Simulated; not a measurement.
In DFT-PBEsol with PAW potentials, Li$_{2}$Se in the anti-fluorite structure (Fm-3m) relaxes to a = 5.945 Å. Li has 4 nearest neighbours from 2.57 Å (tetrahedral); Se has 8 nearest neighbours from 2.57 Å (cubic). Its formation energy from the elements is -1.26 eV/atom, with no fitted shifts.

The Kohn–Sham gap is 2.82 eV (indirect). The valence maximum lies at Γ and the conduction minimum at X (3 equivalent valleys). The screened hybrid HSE06 puts the gap at 3.80 eV. Gap from PBEsol with spin–orbit coupling: 2.69 eV. The electron mass is 0.31, 0.31, 0.61 mₑ (principal values).

An equation-of-state fit gives a bulk modulus of 35.1 GPa.

Measured, for comparison: a (Å) 6.002 [temperature not stated; as given in Syrotyuk, Shved, Condensed Matter Physics (2015), arXiv:1510.06546] against 5.945; ΔH_f (eV/atom) -1.45 [room temperature; 298 K; as given in Yubo Zhang, Daniil A. Kitchaev, Julia Yang et al., npj Computational Materials (2018), doi:10.1038/s41524-018-0065-z] against -1.26. The calculation is for a static lattice.

The PBEsol relaxation kept the symmetry of its start. The references are the lowest solids computed at this level, not always the standard phases. Spin–orbit coupling is left out wherever it is not named.

Potentials: the later of the program's two PAW sets.
